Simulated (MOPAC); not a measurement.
Input for MOPAC: AM1 on CH4O (SMILES CO), a point of a bond scan (R = 2.213 Å).

```
AM1 1SCF PRECISE CHARGE=0 THREADS=1
CH4O

C     -0.62975669 1     0.15473928 1     0.15036511 1
O      0.67883928 1    -0.24765555 1    -0.22921204 1
H     -0.79856416 1     0.05001788 1     1.22795987 1
H     -1.32460837 1    -0.50222009 1    -0.37088788 1
H     -0.84623247 1     1.18809559 1    -0.14286853 1
H      2.14714001 1     1.05085747 1     0.79777085 1
```

The log:

```
*******************************************************************************
 **                                                                           **
 **                              MOPAC v23.2.5                                **
 **                                                                           **
 *******************************************************************************
 ** MOPAC's Digital Object Identifier: https://doi.org/10.5281/zenodo.6511958 **
 **                                                                           **
 ** Please cite the open-source release paper for use of this MOPAC version:  **
 ** J. E. Moussa and J. J. P. Stewart (2026)                                  **
 ** MOPAC: An open-source semiempirical molecular orbital program             **
 ** J. Open Source Softw., 11(119), 8025, https://doi.org/10.21105/joss.08025 **
 *******************************************************************************

                              AM1 CALCULATION RESULTS

 *******************************************************************************
 *  AM1        - The AM1 Hamiltonian to be used
 *
 *
 *
 *                 CHARGE ON SYSTEM = 0
 *
 *
 *
 *  PRECISE    - TIGHTER CRITERIA TO BE USED
 *  1SCF       - DO 1 SCF AND THEN STOP
 *  THREADS=1  - MULTI-THREADING NOT USED
 *  T=         - A TIME OF 172800.0 SECONDS REQUESTED
 *  DUMP=N     - RESTART FILE WRITTEN EVERY 7200.0 SECONDS REQUESTED
 *******************************************************************************
AM1 1SCF PRECISE CHARGE=0 THREADS=1
 CH4O

   ATOM   CHEMICAL          X               Y               Z
  NUMBER   SYMBOL      (ANGSTROMS)     (ANGSTROMS)     (ANGSTROMS)

     1       C         -0.62975669  *   0.15473928  *   0.15036511  *
     2       O          0.67883928  *  -0.24765555  *  -0.22921204  *
     3       H         -0.79856416  *   0.05001788  *   1.22795987  *
     4       H         -1.32460837  *  -0.50222009  *  -0.37088788  *
     5       H         -0.84623247  *   1.18809559  *  -0.14286853  *
     6       H          2.14714001  *   1.05085747  *   0.79777085  *



          CARTESIAN COORDINATES

    NO.       ATOM           X           Y           Z

     1         C         -0.6298      0.1547      0.1504
     2         O          0.6788     -0.2477     -0.2292
     3         H         -0.7986      0.0500      1.2280
     4         H         -1.3246     -0.5022     -0.3709
     5         H         -0.8462      1.1881     -0.1429
     6         H          2.1471      1.0509      0.7978

  H: (AM1): M.J.S. DEWAR ET AL, J. AM. CHEM. SOC. 107 3902-3909 (1985)
  C: (AM1): M.J.S. DEWAR ET AL, J. AM. CHEM. SOC. 107 3902-3909 (1985)
  O: (AM1): M.J.S. DEWAR ET AL, J. AM. CHEM. SOC. 107 3902-3909 (1985)

           Empirical Formula: C H4 O  =     6 atoms



      MOLECULAR POINT GROUP   :   Cs


      RHF CALCULATION, NO. OF DOUBLY OCCUPIED LEVELS = 7


 -------------------------------------------------------------------------------
 AM1 1SCF PRECISE CHARGE=0 THREADS=1
 CH4O



     1SCF WAS SPECIFIED, SO BFGS WAS NOT USED
     SCF FIELD WAS ACHIEVED


                              AM1 CALCULATION
                                                       MOPAC v23.2.5 Linux




          FINAL HEAT OF FORMATION =         92.02822 KCAL/MOL =     385.04606 KJ/MOL


          COSMO AREA              =         76.06 SQUARE ANGSTROMS
          COSMO VOLUME            =         54.86 CUBIC ANGSTROMS

          IONIZATION POTENTIAL    =          9.274208 EV
          HOMO LUMO ENERGIES (EV) =         -9.274 -2.354
          NO. OF FILLED LEVELS    =          7
          MOLECULAR WEIGHT        =         32.0420         POINT GROUP:  Cs

          MOLECULAR DIMENSIONS (Angstroms)

            Atom       Atom       Distance
            H     6    H     4     3.97880
            O     2    H     5     1.95953
            H     3    H     5     1.58734


          SCF CALCULATIONS        =          1





   ATOM   CHEMICAL          X               Y               Z
  NUMBER   SYMBOL      (ANGSTROMS)     (ANGSTROMS)     (ANGSTROMS)

     1       C         -0.62975669  *   0.15473928  *   0.15036511  *
     2       O          0.67883928  *  -0.24765555  *  -0.22921204  *
     3       H         -0.79856416  *   0.05001788  *   1.22795987  *
     4       H         -1.32460837  *  -0.50222009  *  -0.37088788  *
     5       H         -0.84623247  *   1.18809559  *  -0.14286853  *
     6       H          2.14714001  *   1.05085747  *   0.79777085  *

                             CARTESIAN COORDINATES

   1    C       -0.629756690     0.154739280     0.150365110
   2    O        0.678839280    -0.247655550    -0.229212040
   3    H       -0.798564160     0.050017880     1.227959870
   4    H       -1.324608370    -0.502220090    -0.370887880
   5    H       -0.846232470     1.188095590    -0.142868530
   6    H        2.147140010     1.050857470     0.797770850


           Empirical Formula: C H4 O  =     6 atoms



      MOLECULAR POINT GROUP   :   Cs


                  EIGENVALUES
 -34.81023 -25.98682 -14.68527 -14.63300 -14.38658 -10.16521  -9.27421  -2.35376
   4.74153   4.80051   5.02625   5.78842


              NET ATOMIC CHARGES AND DIPOLE CONTRIBUTIONS

  ATOM NO.   TYPE          CHARGE      No. of ELECS.   s-Pop       p-Pop
    1          C          -0.070284        4.0703     1.22132     2.84896
    2          O          -0.388594        6.3886     1.94501     4.44358
    3          H           0.043250        0.9568     0.95675
    4          H           0.089311        0.9107     0.91069
    5          H           0.043260        0.9567     0.95674
    6          H           0.283058        0.7169     0.71694
 DIPOLE           X         Y         Z       TOTAL
 POINT-CHG.     0.955     1.881     1.528     2.604
 HYBRID        -0.237     0.145     0.129     0.307
 SUM            0.718     2.026     1.657     2.714


          ATOMIC ORBITAL ELECTRON POPULATIONS

     Atom    s        px        py        pz
    1  C   1.22132   0.89747   0.97661   0.97488
    2  O   1.94501   1.16585   1.57970   1.69803
    3  H   0.95675
    4  H   0.91069
    5  H   0.95674
    6  H   0.71694

 **********************
 *                    *
 * JOB ENDED NORMALLY *
 *                    *
 **********************




 == MOPAC DONE ==
```

The run finished.

Cost: very roughly 0.020 core-seconds.
